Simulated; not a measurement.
# C6H14O: one molecule under many settings

How do the results and run time of C6H14O respond when the settings are drawn wide?

The runs use an electronic-structure code, Gaussian basis; the settings change from run to run.

1 further run of the same task is left out (it didn't finish). Runs told in other sessions of the task aren't counted.

## Step 1: The geometry

The structure was relaxed beforehand with PBE0-D4 in a triple-zeta def2 set.

SMILES `CCC(C)(O)CC`, 21 atoms, charge 0, spin multiplicity 1.

Atoms are counted from 1 here; the program's logs count them from 0.

Bond lengths: C1–C2 1.518 Å, C1–H8 1.093 Å, C1–H9 1.092 Å, C1–H10 1.093 Å, C2–C3 1.527 Å, C2–H11 1.093 Å, C2–H12 1.094 Å, C3–C4 1.522 Å, C3–O5 1.428 Å, C3–C6 1.532 Å, C4–H13 1.092 Å, C4–H14 1.092 Å, C4–H15 1.095 Å, O5–H16 0.962 Å, C6–C7 1.518 Å, C6–H17 1.098 Å, C6–H18 1.095 Å, C7–H19 1.092 Å and more. Angles: C2–C1–H8 111.9°, C2–C1–H9 110.4°, C2–C1–H10 112.1°, H8–C1–H9 107.3°, H8–C1–H10 107.7°, H9–C1–H10 107.2°, C1–C2–C3 115.5°, C1–C2–H11 110.0°, C1–C2–H12 110.1°, C3–C2–H11 107.6°, C3–C2–H12 107.1°, H11–C2–H12 106.0°, C2–C3–C4 111.3°, C2–C3–O5 104.0°, C2–C3–C6 112.8°, C4–C3–O5 109.2°, C4–C3–C6 109.7°, O5–C3–C6 109.7° and more.

## Step 2: RPBE/STO-3G

Options: unrestricted orbitals, atoms shaken by 0.15 Å, relativity set to none.

in.yaml

```yaml
crystal:
  periodic: [false, false, false]
  atoms:
    - {symbol: C, position_ang: [1.109667, -1.410616, -1.086033]}
    - {symbol: C, position_ang: [1.099830, -0.164596, -0.811928]}
    - {symbol: C, position_ang: [-0.565990, 0.629183, -0.352456]}
    - {symbol: C, position_ang: [-1.342810, 0.083116, -1.226187]}
    - {symbol: O, position_ang: [-0.149048, 1.626498, -0.141091]}
    - {symbol: C, position_ang: [-0.731673, 0.095096, 1.181280]}
    - {symbol: C, position_ang: [0.414616, 0.015238, 1.944995]}
    - {symbol: H, position_ang: [0.940008, -1.876594, 0.000049]}
    - {symbol: H, position_ang: [1.659441, -2.060219, -1.438710]}
    - {symbol: H, position_ang: [0.063517, -1.978769, -1.713214]}
    - {symbol: H, position_ang: [1.580261, 0.216609, -0.420572]}
    - {symbol: H, position_ang: [1.157311, 0.241622, -2.012621]}
    - {symbol: H, position_ang: [-1.395942, 0.682708, -2.216693]}
    - {symbol: H, position_ang: [-1.885539, -1.048707, -1.544337]}
    - {symbol: H, position_ang: [-2.348616, 0.617467, -0.901485]}
    - {symbol: H, position_ang: [-0.727634, 2.420254, -0.001008]}
    - {symbol: H, position_ang: [-1.500303, 0.660411, 1.457919]}
    - {symbol: H, position_ang: [-1.012306, -1.143377, 1.222028]}
    - {symbol: H, position_ang: [0.794837, 1.519525, 2.215218]}
    - {symbol: H, position_ang: [1.300069, 0.202722, 1.932831]}
    - {symbol: H, position_ang: [-0.024676, 0.032331, 3.301083]}
basis:
  gaussian: {orbitals: STO-3G}
magnetization: {spin_polarized: true, initial_magnetization: 0}
hamiltonian: {xc: {name: RPBE}, pseudopotentials: {relativity: none}}
output: {forces: true}
```

Launch:

```sh
$ dft run in.yaml --threads 2 --pin off --events-out ev --progress --plain --max-ram 22528MiB --backend cpu
```

The program printed, shortened:

```text
Functional definition: RPBE
  name "RPBE"
  cite "Hammer, Hansen & Nørskov, Phys. Rev. B 59, 7413 (1999) doi:10.1103/PhysRevB.59.7413"
  cite "Perdew, Burke & Ernzerhof, Phys. Rev. Lett. 77, 3865 (1996) doi:10.1103/PhysRevLett.77.3865"
[...]
708 factors; integrals over basis functions are off by at most 4.4e-5 eV
[...]
mean field -8365.12541565 eV, -307.4126889396 hartree, gradient 5.3e-5 eV, S^2 0.000000; 0 other end points of the search recorded, 0 dependent functions left out
[...]
reference -8365.12544456 eV, -307.4126900018 hartree; 29, 29 occupied and 20, 20 virtual orbitals, 708 factors
Total energy: -8365.12544456 eV, -307.4126900018 hartree
Atom 0 at     1.109667    -1.410616    -1.086033 Å, force   -12.403519   -11.465358     6.119118 eV/Å
Atom 1 at     1.099830    -0.164596    -0.811928 Å, force   -31.084820    -8.787667   -30.541395 eV/Å
Atom 2 at    -0.565990     0.629183    -0.352456 Å, force     3.513075   -28.139871     5.775391 eV/Å
Atom 3 at    -1.342810     0.083116    -1.226187 Å, force   -16.216766    -3.204035   -11.928106 eV/Å
Atom 4 at    -0.149048     1.626498    -0.141091 Å, force    12.383822    31.854153     2.553508 eV/Å
Atom 5 at    -0.731673     0.095096     1.181280 Å, force    -1.561267   -10.823031    -5.793630 eV/Å
Atom 6 at     0.414616     0.015238     1.944995 Å, force    -9.704467     5.610953    12.101057 eV/Å
Atom 7 at     0.940008    -1.876594     0.000049 Å, force     0.229133    -0.455810    -1.813843 eV/Å
Atom 8 at     1.659441    -2.060219    -1.438710 Å, force     9.148368    -6.659817    -5.094728 eV/Å
Atom 9 at     0.063517    -1.978769    -1.713214 Å, force     2.738844     2.777595     1.990753 eV/Å
Atom 10 at     1.580261     0.216609    -0.420572 Å, force    30.413133    23.706607    25.422899 eV/Å
Atom 11 at     1.157311     0.241622    -2.012621 Å, force     0.102669     0.716364     3.631584 eV/Å
Atom 12 at    -1.395942     0.682708    -2.216693 Å, force     1.270145    -1.220586     0.434627 eV/Å
Atom 13 at    -1.885539    -1.048707    -1.544337 Å, force     3.192171     3.272885     1.866418 eV/Å
Atom 14 at    -2.348616     0.617467    -0.901485 Å, force     0.064913    -1.262426    -0.206583 eV/Å
Atom 15 at    -0.727634     2.420254    -0.001008 Å, force    -1.394643     1.343603     0.082586 eV/Å
Atom 16 at    -1.500303     0.660411     1.457919 Å, force    -4.661412     2.946637     2.838153 eV/Å
Atom 17 at    -1.012306    -1.143377     1.222028 Å, force    -0.558647     3.561876    -0.509899 eV/Å
Atom 18 at     0.794837     1.519525     2.215218 Å, force    -1.662617    -2.716908    -0.537269 eV/Å
Atom 19 at     1.300069     0.202722     1.932831 Å, force    14.051676    -0.237397    -1.629441 eV/Å
Atom 20 at    -0.024676     0.032331     3.301083 Å, force     2.140209    -0.817768    -4.761197 eV/Å
Dipole moment:    -0.514920     0.383396    -0.163745 e Å
```

Wall time 2.7 s (2 threads of AMD EPYC 7R13, shared host).

Largest force 46.188 eV/Å, dipole 3.18 D, ⟨S²⟩ 0.000.

## Step 3: revPBE0/def2-TZVPD

Options: atoms shaken by 0.15 Å.

in.yaml

```yaml
crystal:
  periodic: [false, false, false]
  atoms:
    - {symbol: C, position_ang: [0.968148, -1.686149, -0.922369]}
    - {symbol: C, position_ang: [0.780787, -0.000944, -0.610647]}
    - {symbol: C, position_ang: [-0.356820, 0.371210, -0.231678]}
    - {symbol: C, position_ang: [-1.380053, 0.106417, -0.948723]}
    - {symbol: O, position_ang: [-0.214956, 2.019278, -0.567087]}
    - {symbol: C, position_ang: [-0.528616, 0.047192, 1.083018]}
    - {symbol: C, position_ang: [0.304548, 0.425539, 2.207150]}
    - {symbol: H, position_ang: [0.870576, -2.213498, 0.060294]}
    - {symbol: H, position_ang: [1.900682, -1.775776, -1.057366]}
    - {symbol: H, position_ang: [0.605530, -2.020324, -1.219141]}
    - {symbol: H, position_ang: [1.618477, 0.440258, -0.184001]}
    - {symbol: H, position_ang: [1.085033, 0.492935, -2.114499]}
    - {symbol: H, position_ang: [-1.500996, 0.730431, -2.171637]}
    - {symbol: H, position_ang: [-1.443501, -0.515632, -1.493232]}
    - {symbol: H, position_ang: [-2.272603, 0.752679, -0.903946]}
    - {symbol: H, position_ang: [-1.040067, 2.369167, -0.106605]}
    - {symbol: H, position_ang: [-1.674357, 0.513711, 1.507392]}
    - {symbol: H, position_ang: [-1.010233, -1.071594, 1.019972]}
    - {symbol: H, position_ang: [0.956848, 1.599216, 2.240982]}
    - {symbol: H, position_ang: [1.483456, -0.202983, 1.967467]}
    - {symbol: H, position_ang: [-0.158880, -0.029976, 3.082804]}
basis:
  gaussian: {orbitals: def2-TZVPD}
hamiltonian: {xc: {name: revPBE0}}
output: {forces: true}
```

Launch:

```sh
$ dft run in.yaml --threads 2 --pin off --events-out ev --progress --plain --max-ram 22528MiB --backend cuda --devices 0, --max-vram 18GiB
```

The program printed, shortened:

```text
Functional definition: revPBE0
  name "revPBE0"
  cite "Zhang & Yang, Phys. Rev. Lett. 80, 890 (1998) doi:10.1103/PhysRevLett.80.890"
  cite "Adamo & Barone, J. Chem. Phys. 110, 6158 (1999) doi:10.1063/1.478522"
  cite "Perdew, Burke & Ernzerhof, Phys. Rev. Lett. 77, 3865 (1996) doi:10.1103/PhysRevLett.77.3865"
[...]
1942 factors; their error is unknown
[...]
mean field -8468.49948468 eV, -311.2116159068 hartree, gradient 3.2e-5 eV, S^2 0.000000; 0 other end points of the search recorded, 0 dependent functions left out
[...]
reference -8468.49954439 eV, -311.2116181013 hartree; 29, 29 occupied and 359, 359 virtual orbitals, 1942 factors
Total energy: -8468.49954439 eV, -311.2116181013 hartree
Atom 0 at     0.968148    -1.686149    -0.922369 Å, force    58.821588    60.670682    58.470275 eV/Å
[...]
Atom 11 at     1.085033     0.492935    -2.114499 Å, force    -0.953547    -1.149548     3.853704 eV/Å
Atom 12 at    -1.500996     0.730431    -2.171637 Å, force     1.827930    -0.659508     2.481933 eV/Å
Atom 13 at    -1.443501    -0.515632    -1.493232 Å, force    -2.071136   -16.648093   -11.145891 eV/Å
Atom 14 at    -2.272603     0.752679    -0.903946 Å, force    -0.526567    -1.255159     1.659783 eV/Å
Atom 15 at    -1.040067     2.369167    -0.106605 Å, force     1.620008    -0.375767    -0.817816 eV/Å
Atom 16 at    -1.674357     0.513711     1.507392 Å, force     2.588536    -0.860154    -1.546723 eV/Å
Atom 17 at    -1.010233    -1.071594     1.019972 Å, force     1.889787     2.099642     0.818086 eV/Å
Atom 18 at     0.956848     1.599216     2.240982 Å, force    -3.137509    -3.400239     0.041631 eV/Å
Atom 19 at     1.483456    -0.202983     1.967467 Å, force    -3.274997     1.337582     1.251062 eV/Å
Atom 20 at    -0.158880    -0.029976     3.082804 Å, force     0.676970     0.793607     0.516910 eV/Å
Dipole moment:    -0.248923    -0.375044     0.284545 e Å
```

It took 3.8 s on 1 × H100 (card shared with other runs) with 2 threads of AMD EPYC 7R13, shared host; peak host memory 0.98 GiB.

Largest force 102.909 eV/Å, dipole 2.56 D.

## Step 4: B3LYP5/STO-3G

Set apart from the defaults: a point charge of 1.00 e beside it.

in.yaml

```yaml
crystal:
  periodic: [false, false, false]
  atoms:
    - {symbol: C, position_ang: [1.113709, -1.519532, -0.903225]}
    - {symbol: C, position_ang: [0.999239, -0.006564, -0.859889]}
    - {symbol: C, position_ang: [-0.317143, 0.538502, -0.311470]}
    - {symbol: C, position_ang: [-1.481780, 0.202369, -1.231759]}
    - {symbol: O, position_ang: [-0.124501, 1.952986, -0.296747]}
    - {symbol: C, position_ang: [-0.620251, 0.043651, 1.106586]}
    - {symbol: C, position_ang: [0.472467, 0.317944, 2.123575]}
    - {symbol: H, position_ang: [1.048787, -1.962471, 0.093677]}
    - {symbol: H, position_ang: [2.074828, -1.816431, -1.328188]}
    - {symbol: H, position_ang: [0.333458, -1.972585, -1.519461]}
    - {symbol: H, position_ang: [1.808613, 0.412471, -0.255977]}
    - {symbol: H, position_ang: [1.126773, 0.409294, -1.864008]}
    - {symbol: H, position_ang: [-1.292438, 0.585616, -2.236663]}
    - {symbol: H, position_ang: [-1.651714, -0.874430, -1.294098]}
    - {symbol: H, position_ang: [-2.405381, 0.656981, -0.859016]}
    - {symbol: H, position_ang: [-0.952235, 2.362157, -0.028322]}
    - {symbol: H, position_ang: [-1.550720, 0.529019, 1.428194]}
    - {symbol: H, position_ang: [-0.845116, -1.027213, 1.070920]}
    - {symbol: H, position_ang: [0.758681, 1.371390, 2.108930]}
    - {symbol: H, position_ang: [1.369085, -0.273592, 1.924362]}
    - {symbol: H, position_ang: [0.135625, 0.070428, 3.132580]}
basis:
  gaussian: {orbitals: STO-3G, point_charges: [{charge: 1.00, position_ang: [5.158, 0.586, 0.920]}]}
hamiltonian: {xc: {name: B3LYP5}}
```

Launch:

```sh
$ dft run in.yaml --threads 2 --pin off --events-out ev --progress --plain --max-ram 22528MiB --backend cpu
```

The program printed, shortened:

```text
Functional definition: B3LYP5
  name "B3LYP5"
  cite "Stephens, Devlin, Chabalowski & Frisch, J. Phys. Chem. 98, 11623 (1994) doi:10.1021/j100096a001"
  cite "Becke, Phys. Rev. A 38, 3098 (1988) doi:10.1103/PhysRevA.38.3098"
  cite "Lee, Yang & Parr, Phys. Rev. B 37, 785 (1988) doi:10.1103/PhysRevB.37.785"
  cite "Vosko, Wilk & Nusair, Can. J. Phys. 58, 1200 (1980) doi:10.1139/p80-159"
[...]
706 factors; integrals over basis functions are off by at most 5.9e-5 eV
[...]
mean field -8386.64315150 eV, -308.2034511468 hartree, gradient 4.3e-5 eV, S^2 0.000000; 0 other end points of the search recorded, 0 dependent functions left out
reference -8386.64338289 eV, -308.2034596502 hartree; 29, 29 occupied and 20, 20 virtual orbitals, 706 factors
Total energy: -8386.64338289 eV, -308.2034596502 hartree
```

Run time: 1.3 s. Hardware: 2 threads of AMD EPYC 7R13, shared host.

## Step 5: B3LYP/cc-pVDZ

This run has charge -1, multiplicity 2, atoms shaken by 0.08 Å, a grid of angular degree 11, a point charge of 2.00 e beside it, D3(BJ) dispersion, relativity set to none.

in.yaml

```yaml
crystal:
  periodic: [false, false, false]
  atoms:
    - {symbol: C, position_ang: [1.081120, -1.515954, -1.012075]}
    - {symbol: C, position_ang: [0.972625, 0.149861, -0.881026]}
    - {symbol: C, position_ang: [-0.512143, 0.575107, -0.403149]}
    - {symbol: C, position_ang: [-1.454771, 0.203303, -1.203514]}
    - {symbol: O, position_ang: [-0.032232, 1.960989, -0.296591]}
    - {symbol: C, position_ang: [-0.596954, -0.017474, 1.165001]}
    - {symbol: C, position_ang: [0.413241, 0.471951, 2.058851]}
    - {symbol: H, position_ang: [1.060667, -1.900480, -0.005263]}
    - {symbol: H, position_ang: [2.190997, -1.883484, -1.319246]}
    - {symbol: H, position_ang: [0.290032, -1.896464, -1.483593]}
    - {symbol: H, position_ang: [1.613609, 0.516132, -0.182372]}
    - {symbol: H, position_ang: [1.095182, 0.403546, -1.893303]}
    - {symbol: H, position_ang: [-1.150056, 0.631499, -2.111366]}
    - {symbol: H, position_ang: [-1.659164, -1.016575, -1.290453]}
    - {symbol: H, position_ang: [-2.426536, 0.515304, -0.742218]}
    - {symbol: H, position_ang: [-0.806677, 2.331887, 0.011640]}
    - {symbol: H, position_ang: [-1.589552, 0.515958, 1.412162]}
    - {symbol: H, position_ang: [-0.707424, -1.031582, 1.122408]}
    - {symbol: H, position_ang: [0.804997, 1.273725, 2.175000]}
    - {symbol: H, position_ang: [1.409981, -0.132547, 2.001647]}
    - {symbol: H, position_ang: [0.221955, 0.026374, 2.984800]}
basis:
  gaussian: {orbitals: cc-pVDZ, final_grid: {core_spheres: 5, valence_spheres: 4, degree: 11}, point_charges: [{charge: 2.00, position_ang: [6.372, 0.859, -0.570]}]}
total_charge: -1
magnetization: {spin_polarized: true, initial_magnetization: 1}
hamiltonian: {xc: {name: B3LYP}, dispersion: d3bj, pseudopotentials: {relativity: none}}
output: {forces: true}
```

The command is unchanged.

The program printed, shortened:

```text
Functional definition: B3LYP
  name "B3LYP"
  cite "Stephens, Devlin, Chabalowski & Frisch, J. Phys. Chem. 98, 11623 (1994) doi:10.1021/j100096a001"
  cite "Becke, Phys. Rev. A 38, 3098 (1988) doi:10.1103/PhysRevA.38.3098"
  cite "Lee, Yang & Parr, Phys. Rev. B 37, 785 (1988) doi:10.1103/PhysRevB.37.785"
  cite "Vosko, Wilk & Nusair, Can. J. Phys. 58, 1200 (1980) doi:10.1139/p80-159"
[...]
1514 factors; integrals over basis functions are off by at most 1.2e-3 eV
[...]
mean field -8494.60926661 eV, -312.1711326951 hartree, gradient 2.1e-5 eV, S^2 0.750667; 5 other end points of the search recorded, 0 dependent functions left out
[...]
reference -8494.60948990 eV, -312.1711409008 hartree; 30, 29 occupied and 138, 139 virtual orbitals, 1514 factors
Total energy: -8495.45140340 eV, -312.2020806510 hartree
[...]
Atom 11 at     1.095182     0.403546    -1.893303 Å, force     0.384664     1.525409    -1.771297 eV/Å
Atom 12 at    -1.150056     0.631499    -2.111366 Å, force    -0.718159     0.573418    -2.327609 eV/Å
Atom 13 at    -1.659164    -1.016575    -1.290453 Å, force     0.964129     2.328048     0.085911 eV/Å
Atom 14 at    -2.426536     0.515304    -0.742218 Å, force    -0.103706     0.390102    -0.873167 eV/Å
Atom 15 at    -0.806677     2.331887     0.011640 Å, force    -2.958612     2.866543     1.423575 eV/Å
Atom 16 at    -1.589552     0.515958     1.412162 Å, force     0.712048    -1.074503     0.292910 eV/Å
Atom 17 at    -0.707424    -1.031582     1.122408 Å, force    -0.321972    -3.160547    -0.030270 eV/Å
Atom 18 at     0.804997     1.273725     2.175000 Å, force     3.984316    11.527968     0.975431 eV/Å
Atom 19 at     1.409981    -0.132547     2.001647 Å, force    -0.423748     0.061305    -1.051814 eV/Å
Atom 20 at     0.221955     0.026374     2.984800 Å, force    -1.045959    -0.201832     2.463731 eV/Å
Dipole moment:    -1.533109     0.601058     0.273245 e Å
```

Run time: 12 s. Hardware: 2 threads of AMD EPYC 7R13, shared host; peak memory 0.67 GiB.

Largest force 16.132 eV/Å, ⟨S²⟩ 0.751.

## Step 6: PBE0-DH/aug-cc-pVTZ

Set apart from the defaults: charge +1, multiplicity 2, density fitting with cc-pVTZ-jkfit, the search for lower states set to full.

in.yaml

```yaml
crystal:
  periodic: [false, false, false]
  atoms:
    - {symbol: C, position_ang: [1.113709, -1.519532, -0.903225]}
    - {symbol: C, position_ang: [0.999239, -0.006564, -0.859889]}
    - {symbol: C, position_ang: [-0.317143, 0.538502, -0.311470]}
    - {symbol: C, position_ang: [-1.481780, 0.202369, -1.231759]}
    - {symbol: O, position_ang: [-0.124501, 1.952986, -0.296747]}
    - {symbol: C, position_ang: [-0.620251, 0.043651, 1.106586]}
    - {symbol: C, position_ang: [0.472467, 0.317944, 2.123575]}
    - {symbol: H, position_ang: [1.048787, -1.962471, 0.093677]}
    - {symbol: H, position_ang: [2.074828, -1.816431, -1.328188]}
    - {symbol: H, position_ang: [0.333458, -1.972585, -1.519461]}
    - {symbol: H, position_ang: [1.808613, 0.412471, -0.255977]}
    - {symbol: H, position_ang: [1.126773, 0.409294, -1.864008]}
    - {symbol: H, position_ang: [-1.292438, 0.585616, -2.236663]}
    - {symbol: H, position_ang: [-1.651714, -0.874430, -1.294098]}
    - {symbol: H, position_ang: [-2.405381, 0.656981, -0.859016]}
    - {symbol: H, position_ang: [-0.952235, 2.362157, -0.028322]}
    - {symbol: H, position_ang: [-1.550720, 0.529019, 1.428194]}
    - {symbol: H, position_ang: [-0.845116, -1.027213, 1.070920]}
    - {symbol: H, position_ang: [0.758681, 1.371390, 2.108930]}
    - {symbol: H, position_ang: [1.369085, -0.273592, 1.924362]}
    - {symbol: H, position_ang: [0.135625, 0.070428, 3.132580]}
basis:
  gaussian: {orbitals: aug-cc-pVTZ, fitting: {mean_field: cc-pVTZ-jkfit}}
total_charge: 1
magnetization: {spin_polarized: true, initial_magnetization: 1}
hamiltonian: {xc: {name: PBE0-DH}}
scf: {lower_state_search: full}
```

Launch:

```sh
$ dft run in.yaml --threads 2 --pin off --events-out ev --progress --plain --max-ram 22528MiB --backend cuda --devices 0, --max-vram 18GiB
```

The program printed, shortened:

```text
Functional definition: PBE0-DH
  name "PBE0-DH"
  cite "Brémond & Adamo, J. Chem. Phys. 135, 024106 (2011) doi:10.1063/1.3604569"
  cite "Perdew, Burke & Ernzerhof, Phys. Rev. Lett. 77, 3865 (1996) doi:10.1103/PhysRevLett.77.3865"
[...]
973 factors; integrals over basis functions are off by at most 6.9e-1 eV
[...]
mean field -8476.22844132 eV, -311.4956498247 hartree, gradient 6.7e-6 eV, S^2 0.758996; 7 other end points of the search recorded, 0 dependent functions left out
7 core orbitals not correlated: weight in the atoms' cores, before any rotation towards them, 1.000 or more for the frozen orbitals, at most 0.000 for the correlated occupied ones
reference -8476.22846909 eV, -311.4956508450 hartree; 22, 21 occupied and 615, 616 virtual orbitals, 973 factors
second order -43.15511109 eV of doubles, -0.00000000 eV of singles
Total energy: -8481.62285798 eV, -311.6938909802 hartree
```

Run time: 13 s. Hardware: 1 × H100 (card shared with other runs) with 2 threads of AMD EPYC 7R13, shared host; peak host memory 2.8 GiB.

⟨S²⟩ 0.759.

## Step 7: PBEsol/aug-cc-pVTZ

Options: multiplicity 3, D4 dispersion.

Changes to in.yaml since step 6:

```diff
@@ -25,6 +25,5 @@
 basis:
-  gaussian: {orbitals: aug-cc-pVTZ, fitting: {mean_field: cc-pVTZ-jkfit}}
-total_charge: 1
-magnetization: {spin_polarized: true, initial_magnetization: 1}
-hamiltonian: {xc: {name: PBE0-DH}}
-scf: {lower_state_search: full}
+  gaussian: {orbitals: aug-cc-pVTZ}
+magnetization: {spin_polarized: true, initial_magnetization: 2}
+hamiltonian: {xc: {name: PBEsol}, dispersion: d4}
+output: {forces: true}
```

Same command.

The program printed, shortened:

```text
Functional definition: PBEsol
  name "PBEsol"
  cite "Perdew et al., Phys. Rev. Lett. 100, 136406 (2008) doi:10.1103/PhysRevLett.100.136406"
  cite "Perdew, Burke & Ernzerhof, Phys. Rev. Lett. 77, 3865 (1996) doi:10.1103/PhysRevLett.77.3865"
  parent pbesol
[...]
2297 factors; their error is unknown
[...]
mean field -8448.32710961 eV, -310.4702947964 hartree, gradient 2.9e-5 eV, S^2 2.001701; 10 other end points of the search recorded, 0 dependent functions left out
[...]
reference -8448.32718673 eV, -310.4702976303 hartree; 30, 28 occupied and 614, 616 virtual orbitals, 2297 factors
Total energy: -8448.49401627 eV, -310.4764285032 hartree
Atom 0 at     1.113709    -1.519532    -0.903225 Å, force    -0.044536     0.310443    -0.064088 eV/Å
Atom 1 at     0.999239    -0.006564    -0.859889 Å, force    -0.084479    -0.607498     0.472532 eV/Å
[...]
Atom 11 at     1.126773     0.409294    -1.864008 Å, force    -0.014828     0.173077    -0.318637 eV/Å
Atom 12 at    -1.292438     0.585616    -2.236663 Å, force     0.195437     0.230917    -0.157612 eV/Å
Atom 13 at    -1.651714    -0.874430    -1.294098 Å, force     0.259314    -0.604127     0.272289 eV/Å
Atom 14 at    -2.405381     0.656981    -0.859016 Å, force    -0.288646     0.211534     0.083453 eV/Å
Atom 15 at    -0.952235     2.362157    -0.028322 Å, force    -2.901874     1.577664     0.869659 eV/Å
Atom 16 at    -1.550720     0.529019     1.428194 Å, force    -0.276470     0.303423    -0.067888 eV/Å
Atom 17 at    -0.845116    -1.027213     1.070920 Å, force     0.014532    -0.498453    -0.555053 eV/Å
Atom 18 at     0.758681     1.371390     2.108930 Å, force     0.040152     0.305272     0.152476 eV/Å
Atom 19 at     1.369085    -0.273592     1.924362 Å, force     0.260955    -0.190610    -0.000010 eV/Å
Atom 20 at     0.135625     0.070428     3.132580 Å, force    -0.368168    -0.183839     0.328840 eV/Å
Dipole moment:     0.711246    -0.965883    -0.212904 e Å
```

It took 23 s on 1 × H100 (card shared with other runs) with 2 threads of AMD EPYC 7R13, shared host; peak host memory 1.8 GiB.

Largest force 3.416 eV/Å, dipole 5.85 D, ⟨S²⟩ 2.002.

(Continued in part 2 of 2.)
